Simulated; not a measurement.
**AlBH (doublet): PBE, BLYP, r2SCAN, B97M-V, PBE0, B3LYP, wB97M-V over vertical spin and charge gaps, def2-QZVPP**

How well do these functionals follow the top wave-function level for AlBH (doublet) over vertical spin and charge gaps?

Computed with an electronic-structure code, Gaussian basis. Level: def2-QZVPP, all electrons in the functionals.

The runs, in order: PBE, BLYP, r2SCAN, B97M-V, PBE0, B3LYP, wB97M-V, at charge 0, doublet; charge 0, quartet; charge 1, singlet; charge 1, triplet.

2 further runs of the same task are left out: 2 set aside as unsound or not needed.

## Step 1: What is computed

The geometry is a PBE0/def2-TZVP stationary point (not a proven minimum).

3 atoms, charge 0, spin multiplicity 2.

Atoms are counted from 1 here; the program's logs count them from 0.

Bond lengths: B1–Al2 2.077 Å, Al2–H3 1.601 Å. Angles: B1–Al2–H3 125.0°.

No dispersion term is added; B97M-V, wB97M-V hold VV10 nonlocal correlation. B3LYP takes the VWN-RPA correlation.

The geometry shown and the zero of energy belong to the point charge 0, doublet. The yardstick, UCCSD(T), and other wave-function levels (R restricted, U unrestricted, valence and pair active spaces) come from earlier runs.

## Step 2: PBE, charge 0, doublet

in.yaml

```yaml
crystal:
  periodic: [false, false, false]
  atoms:
    - {symbol: B, position_ang: [0.000000, -0.138799, 1.515922]}
    - {symbol: Al, position_ang: [0.000000, 0.096806, -0.547327]}
    - {symbol: H, position_ang: [0.000000, -1.102664, -1.608146]}
basis:
  gaussian: {orbitals: "def2-QZVPP.json"}
magnetization: {spin_polarized: true, initial_magnetization: 1}
hamiltonian: {xc: {name: PBE}}
output: {orbitals: {seedname: orbitals}}
```

On the command line:

```
$ dft run in.yaml --threads 1 --pin off --events-out ev --progress --plain --max-ram 2393MiB
```

What it wrote, shortened:

```text
Functional definition: PBE
  name "PBE"
  cite "Perdew, Burke & Ernzerhof, Phys. Rev. Lett. 77, 3865 (1996) doi:10.1103/PhysRevLett.77.3865"
  parent pbe
[...]
605 factors; their error is unknown
[...]
mean field -7279.57814978 eV, -267.5195627289 hartree, gradient 8.1e-6 eV, S^2 1.292730; 15 other end points of the search recorded, 0 dependent functions left out
reference -7279.57819476 eV, -267.5195643822 hartree; 10, 9 occupied and 147, 148 virtual orbitals, 605 factors
Total energy: -7279.57819476 eV, -267.5195643822 hartree
```

Wall time 32 s (1 thread of Intel Xeon Platinum 8259CL at 2.50GHz, shared host); peak memory 0.31 GiB.

From the report: ⟨S²⟩ of the determinant 1.293 (pure doublet: 0.75). The determinant is far from a pure spin state, so its energy mixes those of several spin states (harmless only where they are near-degenerate, as at dissociation).

## Step 3: PBE, charge 0, quartet

in.yaml, as its differences from that of step 2:

```diff
@@ -8,3 +8,3 @@
   gaussian: {orbitals: "def2-QZVPP.json"}
-magnetization: {spin_polarized: true, initial_magnetization: 1}
+magnetization: {spin_polarized: true, initial_magnetization: 3}
 hamiltonian: {xc: {name: PBE}}
```

Launched as before.

What it wrote, shortened:

```text
Functional definition: PBE
  name "PBE"
  cite "Perdew, Burke & Ernzerhof, Phys. Rev. Lett. 77, 3865 (1996) doi:10.1103/PhysRevLett.77.3865"
  parent pbe
[...]
605 factors; their error is unknown
[...]
mean field -7279.44970193 eV, -267.5148423575 hartree, gradient 3.2e-5 eV, S^2 3.755482; 0 other end points of the search recorded, 0 dependent functions left out
reference -7279.44975155 eV, -267.5148441812 hartree; 11, 8 occupied and 146, 149 virtual orbitals, 605 factors
Total energy: -7279.44975155 eV, -267.5148441812 hartree
```

Run time: 4.2 s. Hardware: 1 thread of Intel Xeon Platinum 8259CL at 2.50GHz, shared host.

From the report: ⟨S²⟩ of the determinant 3.755 (pure quartet: 3.75).

From charge 0, doublet: +3.0 kcal/mol.

## Step 4: PBE, charge 1, singlet

in.yaml, as its differences from that of step 3:

```diff
@@ -8,3 +8,4 @@
   gaussian: {orbitals: "def2-QZVPP.json"}
-magnetization: {spin_polarized: true, initial_magnetization: 3}
+total_charge: 1
+magnetization: {spin_polarized: true, initial_magnetization: 0}
 hamiltonian: {xc: {name: PBE}}
```

Launched as before.

What it wrote, shortened:

```text
Functional definition: PBE
  name "PBE"
  cite "Perdew, Burke & Ernzerhof, Phys. Rev. Lett. 77, 3865 (1996) doi:10.1103/PhysRevLett.77.3865"
  parent pbe
[...]
605 factors; their error is unknown
[...]
mean field -7271.72588687 eV, -267.2309973896 hartree, gradient 3.3e-6 eV, S^2 0.645626; 12 other end points of the search recorded, 0 dependent functions left out
reference -7271.72593135 eV, -267.2309990242 hartree; 9, 9 occupied and 148, 148 virtual orbitals, 605 factors
Total energy: -7271.72593135 eV, -267.2309990242 hartree
```

Run time: 31 s. Hardware: 1 thread of Intel Xeon Platinum 8259CL at 2.50GHz, shared host; peak memory 0.31 GiB.

From the report: ⟨S²⟩ of the determinant 0.646 (pure singlet: 0.00). The determinant is far from a pure spin state, so its energy mixes those of several spin states (harmless only where they are near-degenerate, as at dissociation).

From charge 0, doublet: +181.1 kcal/mol.

## Step 5: PBE, charge 1, triplet

in.yaml, as its differences from that of step 4:

```diff
@@ -9,3 +9,3 @@
 total_charge: 1
-magnetization: {spin_polarized: true, initial_magnetization: 0}
+magnetization: {spin_polarized: true, initial_magnetization: 2}
 hamiltonian: {xc: {name: PBE}}
```

The command is unchanged.

What it wrote, shortened:

```text
Functional definition: PBE
  name "PBE"
  cite "Perdew, Burke & Ernzerhof, Phys. Rev. Lett. 77, 3865 (1996) doi:10.1103/PhysRevLett.77.3865"
  parent pbe
[...]
605 factors; their error is unknown
[...]
mean field -7271.56994840 eV, -267.2252667567 hartree, gradient 2.0e-6 eV, S^2 2.010174; 5 other end points of the search recorded, 0 dependent functions left out
reference -7271.56999640 eV, -267.2252685204 hartree; 10, 8 occupied and 147, 149 virtual orbitals, 605 factors
Total energy: -7271.56999640 eV, -267.2252685204 hartree
```

Run time: 20 s. Hardware: 1 thread of Intel Xeon Platinum 8259CL at 2.50GHz, shared host; peak memory 0.29 GiB.

From the report: ⟨S²⟩ of the determinant 2.010 (pure triplet: 2.00).

From charge 0, doublet: +184.7 kcal/mol.

## Step 6: BLYP, charge 0, doublet

in.yaml, as its differences from that of step 5:

```diff
@@ -8,5 +8,3 @@
   gaussian: {orbitals: "def2-QZVPP.json"}
-total_charge: 1
-magnetization: {spin_polarized: true, initial_magnetization: 2}
-hamiltonian: {xc: {name: PBE}}
-output: {orbitals: {seedname: orbitals}}
+magnetization: {spin_polarized: true, initial_magnetization: 1}
+hamiltonian: {xc: {name: BLYP}}
```

Same command.

What it wrote, shortened:

```text
Functional definition: BLYP
  name "BLYP"
  cite "Becke, Phys. Rev. A 38, 3098 (1988) doi:10.1103/PhysRevA.38.3098"
  cite "Lee, Yang & Parr, Phys. Rev. B 37, 785 (1988) doi:10.1103/PhysRevB.37.785"
[...]
605 factors; their error is unknown
[...]
mean field -7284.41512920 eV, -267.6973184441 hartree, gradient 8.0e-6 eV, S^2 1.141316; 13 other end points of the search recorded, 0 dependent functions left out
reference -7284.41540905 eV, -267.6973287285 hartree; 10, 9 occupied and 147, 148 virtual orbitals, 605 factors
Total energy: -7284.41540905 eV, -267.6973287285 hartree
```

Wall time 35 s (1 thread of Intel Xeon Platinum 8259CL at 2.50GHz, shared host); peak memory 0.31 GiB.

From the report: ⟨S²⟩ of the determinant 1.141 (pure doublet: 0.75).

## Step 7: BLYP, charge 0, quartet

in.yaml, as its differences from that of step 6:

```diff
@@ -8,3 +8,3 @@
   gaussian: {orbitals: "def2-QZVPP.json"}
-magnetization: {spin_polarized: true, initial_magnetization: 1}
+magnetization: {spin_polarized: true, initial_magnetization: 3}
 hamiltonian: {xc: {name: BLYP}}
```

Same command.

What it wrote, shortened:

```text
Functional definition: BLYP
  name "BLYP"
  cite "Becke, Phys. Rev. A 38, 3098 (1988) doi:10.1103/PhysRevA.38.3098"
  cite "Lee, Yang & Parr, Phys. Rev. B 37, 785 (1988) doi:10.1103/PhysRevB.37.785"
[...]
605 factors; their error is unknown
[...]
mean field -7284.11413219 eV, -267.6862570083 hartree, gradient 1.3e-5 eV, S^2 3.754147; 0 other end points of the search recorded, 0 dependent functions left out
reference -7284.11441727 eV, -267.6862674846 hartree; 11, 8 occupied and 146, 149 virtual orbitals, 605 factors
Total energy: -7284.11441727 eV, -267.6862674846 hartree
```

Wall time 3.8 s (1 thread of Intel Xeon Platinum 8259CL at 2.50GHz, shared host).

From the report: ⟨S²⟩ of the determinant 3.754 (pure quartet: 3.75).

From charge 0, doublet: +6.9 kcal/mol.

## Step 8: BLYP, charge 1, singlet

in.yaml, as its differences from that of step 7:

```diff
@@ -8,3 +8,4 @@
   gaussian: {orbitals: "def2-QZVPP.json"}
-magnetization: {spin_polarized: true, initial_magnetization: 3}
+total_charge: 1
+magnetization: {spin_polarized: true, initial_magnetization: 0}
 hamiltonian: {xc: {name: BLYP}}
```

Same command.

What it wrote, shortened:

```text
Functional definition: BLYP
  name "BLYP"
  cite "Becke, Phys. Rev. A 38, 3098 (1988) doi:10.1103/PhysRevA.38.3098"
  cite "Lee, Yang & Parr, Phys. Rev. B 37, 785 (1988) doi:10.1103/PhysRevB.37.785"
[...]
605 factors; their error is unknown
[...]
mean field -7276.76987177 eV, -267.4163604157 hartree, gradient 4.1e-6 eV, S^2 0.559363; 10 other end points of the search recorded, 0 dependent functions left out
reference -7276.77016788 eV, -267.4163712975 hartree; 9, 9 occupied and 148, 148 virtual orbitals, 605 factors
Total energy: -7276.77016788 eV, -267.4163712975 hartree
```

It took 31 s on 1 thread of Intel Xeon Platinum 8259CL at 2.50GHz, shared host; peak memory 0.31 GiB.

From the report: ⟨S²⟩ of the determinant 0.559 (pure singlet: 0.00). The determinant is far from a pure spin state, so its energy mixes those of several spin states (harmless only where they are near-degenerate, as at dissociation).

From charge 0, doublet: +176.3 kcal/mol.

## Step 9: BLYP, charge 1, triplet

in.yaml, as its differences from that of step 8:

```diff
@@ -9,3 +9,3 @@
 total_charge: 1
-magnetization: {spin_polarized: true, initial_magnetization: 0}
+magnetization: {spin_polarized: true, initial_magnetization: 2}
 hamiltonian: {xc: {name: BLYP}}
```

Same command.

What it wrote, shortened:

```text
Functional definition: BLYP
  name "BLYP"
  cite "Becke, Phys. Rev. A 38, 3098 (1988) doi:10.1103/PhysRevA.38.3098"
  cite "Lee, Yang & Parr, Phys. Rev. B 37, 785 (1988) doi:10.1103/PhysRevB.37.785"
[...]
605 factors; their error is unknown
[...]
mean field -7276.50698067 eV, -267.4066993461 hartree, gradient 7.6e-6 eV, S^2 2.005413; 8 other end points of the search recorded, 0 dependent functions left out
reference -7276.50727777 eV, -267.4067102641 hartree; 10, 8 occupied and 147, 149 virtual orbitals, 605 factors
Total energy: -7276.50727777 eV, -267.4067102641 hartree
```

Run time: 32 s. Hardware: 1 thread of Intel Xeon Platinum 8259CL at 2.50GHz, shared host; peak memory 0.29 GiB.

From the report: ⟨S²⟩ of the determinant 2.005 (pure triplet: 2.00).

From charge 0, doublet: +182.4 kcal/mol.

## Step 10: r2SCAN, charge 0, doublet

in.yaml, as its differences from that of step 9:

```diff
@@ -8,4 +8,3 @@
   gaussian: {orbitals: "def2-QZVPP.json"}
-total_charge: 1
-magnetization: {spin_polarized: true, initial_magnetization: 2}
-hamiltonian: {xc: {name: BLYP}}
+magnetization: {spin_polarized: true, initial_magnetization: 1}
+hamiltonian: {xc: {name: r2SCAN}}
```

The command is unchanged.

What it wrote, shortened:

```text
Functional definition: r2SCAN
  name "r2SCAN"
  cite "Furness, Kaplan, Ning, Perdew & Sun, J. Phys. Chem. Lett. 11, 8208 (2020) doi:10.1021/acs.jpclett.0c02405"
  cite "Furness, Kaplan, Ning, Perdew & Sun, J. Phys. Chem. Lett. 11, 9248 (2020) doi:10.1021/acs.jpclett.0c03077"
  parent r2scan
[...]
605 factors; their error is unknown
[...]
mean field -7283.29864957 eV, -267.6562885745 hartree, gradient 2.2e-6 eV, S^2 1.505914; 11 other end points of the search recorded, 0 dependent functions left out
reference -7283.29867262 eV, -267.6562894215 hartree; 10, 9 occupied and 147, 148 virtual orbitals, 605 factors
Total energy: -7283.29867262 eV, -267.6562894215 hartree
```

Run time: 46 s. Hardware: 1 thread of Intel Xeon Platinum 8259CL at 2.50GHz, shared host; peak memory 0.34 GiB.

From the report: ⟨S²⟩ of the determinant 1.506 (pure doublet: 0.75). The determinant is far from a pure spin state, so its energy mixes those of several spin states (harmless only where they are near-degenerate, as at dissociation).

## Step 11: r2SCAN, charge 0, quartet

in.yaml, as its differences from that of step 10:

```diff
@@ -8,3 +8,3 @@
   gaussian: {orbitals: "def2-QZVPP.json"}
-magnetization: {spin_polarized: true, initial_magnetization: 1}
+magnetization: {spin_polarized: true, initial_magnetization: 3}
 hamiltonian: {xc: {name: r2SCAN}}
```

The command is unchanged.

What it wrote, shortened:

```text
Functional definition: r2SCAN
  name "r2SCAN"
  cite "Furness, Kaplan, Ning, Perdew & Sun, J. Phys. Chem. Lett. 11, 8208 (2020) doi:10.1021/acs.jpclett.0c02405"
  cite "Furness, Kaplan, Ning, Perdew & Sun, J. Phys. Chem. Lett. 11, 9248 (2020) doi:10.1021/acs.jpclett.0c03077"
  parent r2scan
[...]
605 factors; their error is unknown
[...]
mean field -7283.23340703 eV, -267.6538909556 hartree, gradient 3.9e-5 eV, S^2 3.765452; 0 other end points of the search recorded, 0 dependent functions left out
reference -7283.23342994 eV, -267.6538917975 hartree; 11, 8 occupied and 146, 149 virtual orbitals, 605 factors
Total energy: -7283.23342994 eV, -267.6538917975 hartree
```

It took 6.5 s on 1 thread of Intel Xeon Platinum 8259CL at 2.50GHz, shared host.

From the report: ⟨S²⟩ of the determinant 3.765 (pure quartet: 3.75).

From charge 0, doublet: +1.5 kcal/mol.

## Step 12: r2SCAN, charge 1, singlet

in.yaml, as its differences from that of step 11:

```diff
@@ -8,3 +8,4 @@
   gaussian: {orbitals: "def2-QZVPP.json"}
-magnetization: {spin_polarized: true, initial_magnetization: 3}
+total_charge: 1
+magnetization: {spin_polarized: true, initial_magnetization: 0}
 hamiltonian: {xc: {name: r2SCAN}}
```

Same command.

What it wrote, shortened:

```text
Functional definition: r2SCAN
  name "r2SCAN"
  cite "Furness, Kaplan, Ning, Perdew & Sun, J. Phys. Chem. Lett. 11, 8208 (2020) doi:10.1021/acs.jpclett.0c02405"
  cite "Furness, Kaplan, Ning, Perdew & Sun, J. Phys. Chem. Lett. 11, 9248 (2020) doi:10.1021/acs.jpclett.0c03077"
  parent r2scan
[...]
605 factors; their error is unknown
[...]
mean field -7275.32977057 eV, -267.3634376726 hartree, gradient 3.1e-6 eV, S^2 0.802680; 11 other end points of the search recorded, 0 dependent functions left out
reference -7275.32978705 eV, -267.3634382783 hartree; 9, 9 occupied and 148, 148 virtual orbitals, 605 factors
Total energy: -7275.32978705 eV, -267.3634382783 hartree
```

Run time: 52 s. Hardware: 1 thread of Intel Xeon Platinum 8259CL at 2.50GHz, shared host; peak memory 0.33 GiB.

From the report: ⟨S²⟩ of the determinant 0.803 (pure singlet: 0.00). The determinant is far from a pure spin state, so its energy mixes those of several spin states (harmless only where they are near-degenerate, as at dissociation).

From charge 0, doublet: +183.8 kcal/mol.

## Step 13: r2SCAN, charge 1, triplet

in.yaml, as its differences from that of step 12:

```diff
@@ -9,3 +9,3 @@
 total_charge: 1
-magnetization: {spin_polarized: true, initial_magnetization: 0}
+magnetization: {spin_polarized: true, initial_magnetization: 2}
 hamiltonian: {xc: {name: r2SCAN}}
```

The command is unchanged.

What it wrote, shortened:

```text
Functional definition: r2SCAN
  name "r2SCAN"
  cite "Furness, Kaplan, Ning, Perdew & Sun, J. Phys. Chem. Lett. 11, 8208 (2020) doi:10.1021/acs.jpclett.0c02405"
  cite "Furness, Kaplan, Ning, Perdew & Sun, J. Phys. Chem. Lett. 11, 9248 (2020) doi:10.1021/acs.jpclett.0c03077"
  parent r2scan
[...]
605 factors; their error is unknown
[...]
mean field -7275.28562410 eV, -267.3618153199 hartree, gradient 2.0e-6 eV, S^2 2.021375; 7 other end points of the search recorded, 0 dependent functions left out
reference -7275.28564089 eV, -267.3618159370 hartree; 10, 8 occupied and 147, 149 virtual orbitals, 605 factors
Total energy: -7275.28564089 eV, -267.3618159370 hartree
```

Wall time 74 s (1 thread of Intel Xeon Platinum 8259CL at 2.50GHz, shared host); peak memory 0.32 GiB.

From the report: ⟨S²⟩ of the determinant 2.021 (pure triplet: 2.00).

From charge 0, doublet: +184.8 kcal/mol.

## Step 14: B97M-V, charge 0, doublet

in.yaml, as its differences from that of step 13:

```diff
@@ -8,4 +8,3 @@
   gaussian: {orbitals: "def2-QZVPP.json"}
-total_charge: 1
-magnetization: {spin_polarized: true, initial_magnetization: 2}
-hamiltonian: {xc: {name: r2SCAN}}
+magnetization: {spin_polarized: true, initial_magnetization: 1}
+hamiltonian: {xc: {name: B97M-V}}
```

Launched as before.

What it wrote, shortened:

```text
Functional definition: B97M-V
  name "B97M-V"
  cite "Mardirossian & Head-Gordon, J. Chem. Phys. 142, 074111 (2015) doi:10.1063/1.4907719"
  cite "Becke, J. Chem. Phys. 107, 8554 (1997) doi:10.1063/1.475007"
  cite "Vydrov & Van Voorhis, J. Chem. Phys. 133, 244103 (2010) doi:10.1063/1.3521275"
  # Of w^i u^j: cxij and so on, Table III.
[...]
  gx(w, u) = cx00 + cx01*u + cx02*u^2 + (cx10 + cx11*u)*w
[...]
  gos(w, u) = cos00 + cos01*u + cos03*u^3 + cos10*w + cos32*w^3*u^2
[...]
      + integral(e_c_pw_mod_opposite_spin*gos(b97_w_opposite, b97_u_opposite)) + vv10(b, c)
605 factors; their error is unknown
[...]
mean field -7283.24286716 eV, -267.6542386089 hartree, gradient 9.6e-6 eV, S^2 1.198445; 14 other end points of the search recorded, 0 dependent functions left out
reference -7283.24293241 eV, -267.6542410068 hartree; 10, 9 occupied and 147, 148 virtual orbitals, 605 factors
Total energy: -7283.24293241 eV, -267.6542410068 hartree
```

Run time: 84 s. Hardware: 1 thread of Intel Xeon Platinum 8259CL at 2.50GHz, shared host; peak memory 0.42 GiB.

From the report: ⟨S²⟩ of the determinant 1.198 (pure doublet: 0.75).

## Step 15: B97M-V, charge 0, quartet

in.yaml, as its differences from that of step 14:

```diff
@@ -8,3 +8,3 @@
   gaussian: {orbitals: "def2-QZVPP.json"}
-magnetization: {spin_polarized: true, initial_magnetization: 1}
+magnetization: {spin_polarized: true, initial_magnetization: 3}
 hamiltonian: {xc: {name: B97M-V}}
```

The command is unchanged.

What it wrote, shortened:

```text
Functional definition: B97M-V
  name "B97M-V"
  cite "Mardirossian & Head-Gordon, J. Chem. Phys. 142, 074111 (2015) doi:10.1063/1.4907719"
  cite "Becke, J. Chem. Phys. 107, 8554 (1997) doi:10.1063/1.475007"
  cite "Vydrov & Van Voorhis, J. Chem. Phys. 133, 244103 (2010) doi:10.1063/1.3521275"
  # Of w^i u^j: cxij and so on, Table III.
[...]
  gx(w, u) = cx00 + cx01*u + cx02*u^2 + (cx10 + cx11*u)*w
[...]
  gos(w, u) = cos00 + cos01*u + cos03*u^3 + cos10*w + cos32*w^3*u^2
[...]
      + integral(e_c_pw_mod_opposite_spin*gos(b97_w_opposite, b97_u_opposite)) + vv10(b, c)
605 factors; their error is unknown
[...]
mean field -7283.08634563 eV, -267.6484865488 hartree, gradient 5.2e-5 eV, S^2 3.755506; 0 other end points of the search recorded, 0 dependent functions left out
reference -7283.08641512 eV, -267.6484891022 hartree; 11, 8 occupied and 146, 149 virtual orbitals, 605 factors
Total energy: -7283.08641512 eV, -267.6484891022 hartree
```

Wall time 8.5 s (1 thread of Intel Xeon Platinum 8259CL at 2.50GHz, shared host); peak memory 0.27 GiB.

From the report: ⟨S²⟩ of the determinant 3.756 (pure quartet: 3.75).

From charge 0, doublet: +3.6 kcal/mol.

## Step 16: B97M-V, charge 1, singlet

in.yaml, as its differences from that of step 15:

```diff
@@ -8,3 +8,4 @@
   gaussian: {orbitals: "def2-QZVPP.json"}
-magnetization: {spin_polarized: true, initial_magnetization: 3}
+total_charge: 1
+magnetization: {spin_polarized: true, initial_magnetization: 0}
 hamiltonian: {xc: {name: B97M-V}}
```

Launched as before.

What it wrote, shortened:

```text
Functional definition: B97M-V
  name "B97M-V"
  cite "Mardirossian & Head-Gordon, J. Chem. Phys. 142, 074111 (2015) doi:10.1063/1.4907719"
  cite "Becke, J. Chem. Phys. 107, 8554 (1997) doi:10.1063/1.475007"
  cite "Vydrov & Van Voorhis, J. Chem. Phys. 133, 244103 (2010) doi:10.1063/1.3521275"
  # Of w^i u^j: cxij and so on, Table III.
[...]
  gx(w, u) = cx00 + cx01*u + cx02*u^2 + (cx10 + cx11*u)*w
[...]
  gos(w, u) = cos00 + cos01*u + cos03*u^3 + cos10*w + cos32*w^3*u^2
[...]
      + integral(e_c_pw_mod_opposite_spin*gos(b97_w_opposite, b97_u_opposite)) + vv10(b, c)
605 factors; their error is unknown
[...]
mean field -7275.35074341 eV, -267.3642084106 hartree, gradient 7.0e-7 eV, S^2 0.508683; 10 other end points of the search recorded, 0 dependent functions left out
reference -7275.35080738 eV, -267.3642107614 hartree; 9, 9 occupied and 148, 148 virtual orbitals, 605 factors
Total energy: -7275.35080738 eV, -267.3642107614 hartree
```

Run time: 78 s. Hardware: 1 thread of Intel Xeon Platinum 8259CL at 2.50GHz, shared host; peak memory 0.42 GiB.

From the report: ⟨S²⟩ of the determinant 0.509 (pure singlet: 0.00). The determinant is far from a pure spin state, so its energy mixes those of several spin states (harmless only where they are near-degenerate, as at dissociation).

From charge 0, doublet: +182.0 kcal/mol.

## Step 17: B97M-V, charge 1, triplet

in.yaml, as its differences from that of step 16:

```diff
@@ -9,3 +9,3 @@
 total_charge: 1
-magnetization: {spin_polarized: true, initial_magnetization: 0}
+magnetization: {spin_polarized: true, initial_magnetization: 2}
 hamiltonian: {xc: {name: B97M-V}}
```

Same command.

What it wrote, shortened:

```text
Functional definition: B97M-V
  name "B97M-V"
  cite "Mardirossian & Head-Gordon, J. Chem. Phys. 142, 074111 (2015) doi:10.1063/1.4907719"
  cite "Becke, J. Chem. Phys. 107, 8554 (1997) doi:10.1063/1.475007"
  cite "Vydrov & Van Voorhis, J. Chem. Phys. 133, 244103 (2010) doi:10.1063/1.3521275"
  # Of w^i u^j: cxij and so on, Table III.
[...]
  gx(w, u) = cx00 + cx01*u + cx02*u^2 + (cx10 + cx11*u)*w
[...]
  gos(w, u) = cos00 + cos01*u + cos03*u^3 + cos10*w + cos32*w^3*u^2
[...]
      + integral(e_c_pw_mod_opposite_spin*gos(b97_w_opposite, b97_u_opposite)) + vv10(b, c)
605 factors; their error is unknown
[...]
mean field -7275.24093700 eV, -267.3601730993 hartree, gradient 8.3e-6 eV, S^2 2.006850; 4 other end points of the search recorded, 0 dependent functions left out
reference -7275.24100550 eV, -267.3601756165 hartree; 10, 8 occupied and 147, 149 virtual orbitals, 605 factors
Total energy: -7275.24100550 eV, -267.3601756165 hartree
```

Run time: 40 s. Hardware: 1 thread of Intel Xeon Platinum 8259CL at 2.50GHz, shared host; peak memory 0.4 GiB.

From the report: ⟨S²⟩ of the determinant 2.007 (pure triplet: 2.00).

From charge 0, doublet: +184.5 kcal/mol.

(Continued in part 2 of 2.)
